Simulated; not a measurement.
# AlSiH₅ (singlet): correlated methods under varied settings at distance Al1–H4 along a hydrogen transfer = 1.746 Å, part 2 of 2

Gaussian basis; the settings change from run to run.

### Step 8. BCCD on UHF/def2-mTZVP

in.yaml

```yaml
crystal:
  periodic: [false, false, false]
  atoms:
    - {symbol: Al, position_ang: [-1.725933, 0.029322, 0.000000]}
    - {symbol: H, position_ang: [-2.518856, 1.402706, 0.000000]}
    - {symbol: H, position_ang: [-2.518857, -1.344062, 0.000000]}
    - {symbol: H, position_ang: [0.020067, 0.029322, 0.000000]}
    - {symbol: Si, position_ang: [1.674067, 0.029322, 0.000000]}
    - {symbol: H, position_ang: [2.286247, -0.844962, 1.090012]}
    - {symbol: H, position_ang: [2.286247, -0.844962, -1.090012]}
basis:
  gaussian: {orbitals: def2-mTZVP}
magnetization: {spin_polarized: true, initial_magnetization: 0}
correlation: {method: bccd, electrons: outside_noble_gas}
output: {forces: true}
```

The run is started by

```sh
> dft run in.yaml --threads 1 --pin off --events-out ev --progress --plain --max-ram 2393MiB
```

Output:

```text
Functional definition: HF
  name "HF"
  cite "Fock, Z. Phys. 61, 126 (1930) doi:10.1007/BF01340294"
  parent pbe
  exchange = exact_x
  correlation = 0
558 factors; integrals over basis functions are off by at most 6.3e-4 eV
mean field evaluation 1: about -14519.0999 eV, gradient 9.9e0 eV
mean field evaluation 2: about -14519.2948 eV, gradient 1.0e1 eV
mean field evaluation 4: about -14520.6448 eV, gradient 9.4e-1 eV
mean field evaluation 8: about -14520.6657 eV, gradient 3.0e-3 eV
mean field evaluation 16: about -14520.6534 eV, gradient 4.8e-1 eV
mean field evaluation 32: about -14520.6658 eV, gradient 4.0e-7 eV
mean field evaluation 64: about -14519.3716 eV, gradient 9.5e-7 eV
mean field evaluation 96: about -14520.6656 eV, gradient 1.8e-2 eV
mean field evaluation 128: about -14519.3709 eV, gradient 3.9e-1 eV
mean field evaluation 160: about -14519.0218 eV, gradient 1.6e0 eV
mean field evaluation 192: about -14519.3707 eV, gradient 1.4e-1 eV
mean field evaluation 224: about -14519.0714 eV, gradient 1.9e0 eV
mean field evaluation 256: about -14520.6613 eV, gradient 3.2e-1 eV
mean field evaluation 288: about -14519.3716 eV, gradient 7.0e-3 eV
mean field evaluation 320: about -14520.6658 eV, gradient 1.2e-3 eV
mean field evaluation 352: about -14519.3715 eV, gradient 1.6e-2 eV
mean field -14520.66582716 eV, -533.6246266873 hartree, gradient 9.0e-8 eV, S^2 0.015939; 9 other end points of the search recorded, 0 dependent functions left out
determinant -14520.66582716 eV, -533.6246266873 hartree, with singles and doubles -14525.27589839 eV, -533.7940436801 hartree
determinant -14519.37156095 eV, -533.5770632813 hartree, with singles and doubles -14523.62755720 eV, -533.7334682588 hartree
determinant -14519.03545521 eV, -533.5647116232 hartree, with singles and doubles -14523.54216068 eV, -533.7303299947 hartree
10 core orbitals not correlated: weight in the atoms' cores, before any rotation towards them, 1.000 or more for the frozen orbitals, at most 0.000 for the correlated occupied ones
reference -14520.66582716 eV, -533.6246266873 hartree; 6, 6 occupied and 43, 43 virtual orbitals, 558 factors
second order -3.51419718 eV of doubles, -0.00000000 eV of singles
cycle   1  -4.58731935 eV  change   -1.2e-1 eV  update   2.5e-2
cycle   2  -4.60001940 eV  change   -1.3e-2 eV  update   8.6e-3
cycle   3  -4.60418325 eV  change   -4.2e-3 eV  update   4.9e-3
cycle   4  -4.60528464 eV  change   -1.1e-3 eV  update   3.5e-3
cycle   5  -4.60503721 eV  change    2.5e-4 eV  update   2.6e-3
cycle   6  -4.60484654 eV  change    1.9e-4 eV  update   1.5e-3
cycle   7  -4.60490875 eV  change   -6.2e-5 eV  update   7.8e-4
cycle   8  -4.60486328 eV  change    4.5e-5 eV  update   4.4e-4
cycle   9  -4.60472540 eV  change    1.4e-4 eV  update   2.4e-4
cycle  10  -4.60468089 eV  change    4.5e-5 eV  update   1.1e-4
cycle  11  -4.60471666 eV  change   -3.6e-5 eV  update   4.2e-5
cycle  12  -4.60473495 eV  change   -1.8e-5 eV  update   1.5e-5
cycle  13  -4.60473665 eV  change   -1.7e-6 eV  update   5.6e-6
cycle  14  -4.60473452 eV  change    2.1e-6 eV  update   2.2e-6
cycle  15  -4.60473373 eV  change    7.9e-7 eV  update   8.5e-7
cycle  16  -4.60473374 eV  change   -1.7e-8 eV  update   3.9e-7
cycle  17  -4.60473381 eV  change   -6.0e-8 eV  update   2.3e-7
cycle  18  -4.60473384 eV  change   -3.3e-8 eV  update   1.7e-7
cycle  19  -4.60473383 eV  change    2.7e-9 eV  update   1.2e-7
cycle  20  -4.60473378 eV  change    5.4e-8 eV  update   8.1e-8
cycle  21  -4.60473378 eV  change    4.8e-9 eV  update   5.8e-8
cycle  22  -4.60473377 eV  change    8.7e-9 eV  update   4.2e-8
cycle  23  -4.60473376 eV  change    9.2e-9 eV  update   2.9e-8
cycle  24  -4.60473376 eV  change   -6.5e-9 eV  update   2.5e-8
cycle  25  -4.60473376 eV  change    1.3e-9 eV  update   2.1e-8
cycle  26  -4.60473377 eV  change   -1.1e-8 eV  update   1.8e-8
the calculation of the forces begins
the multipliers restart with 30 DIIS vectors
Total energy: -14525.27056093 eV, -533.7938475322 hartree
Atom 0 at    -1.725933     0.029322     0.000000 Å, force     0.104983    -0.493182     0.000000 eV/Å
Atom 1 at    -2.518856     1.402706     0.000000 Å, force     0.266932     0.138092    -0.000000 eV/Å
Atom 2 at    -2.518857    -1.344062     0.000000 Å, force     0.026450    -0.079424    -0.000000 eV/Å
Atom 3 at     0.020067     0.029322     0.000000 Å, force    -1.309102    -0.383220     0.000000 eV/Å
Atom 4 at     1.674067     0.029322     0.000000 Å, force     2.475902     1.415600     0.000000 eV/Å
Atom 5 at     2.286247    -0.844962     1.090012 Å, force    -0.782582    -0.298933     0.244340 eV/Å
Atom 6 at     2.286247    -0.844962    -1.090012 Å, force    -0.782582    -0.298933    -0.244340 eV/Å
Dipole moment:    -0.765112    -0.033177    -0.000000 e Å
```

Run time: 49 s. Hardware: 1 thread of Arm Neoverse V2, shared host; peak memory 0.34 GiB.

From the report: ⟨S²⟩ of the determinant 0.016 (pure singlet: 0.00); correlation -4.6047 eV; largest double amplitude 0.08.

### Step 9. The runs in one table

```
                                                         level         correlated  functions  energy (eV)    time
              CASSCF(2,3)/6-31G (excited root 1 of an average)                            36  -14516.3405  0.57 s
                                            CCSD on UHF/STO-3G            valence         23  -14352.8700   0.6 s
                                          CCSD on RHF/def2-SVP  outside noble gas         61  -14522.1588  0.75 s
                                        CCSD on RHF/def2-mTZVP            valence         59  -14525.2736     2 s
CCSD(T)/def2-mTZVP (beside a point charge, on r2SCAN orbitals)                all         59  -14528.3076   6.5 s
                                            MP2 on RHF/cc-pVDZ                all         61  -14525.8836   0.6 s
                                        BCCD on UHF/def2-mTZVP  outside noble gas         59  -14525.2706    49 s
```

### Step 10. Results

What follows sums up all 2 parts.

```
quantity                                                     value
    runs                                                         7
quickest  CASSCF(2,3)/6-31G (excited root 1 of an average), 0.57 s
 slowest                              BCCD on UHF/def2-mTZVP, 49 s
```

What this shows: Total energies in different bases, with other cores or another treatment of relativity can't be set against each other. BCCD on UHF/def2-mTZVP took 86 times as long as CASSCF(2,3)/6-31G (excited root 1 of an average); the jobs differ in more than the method.
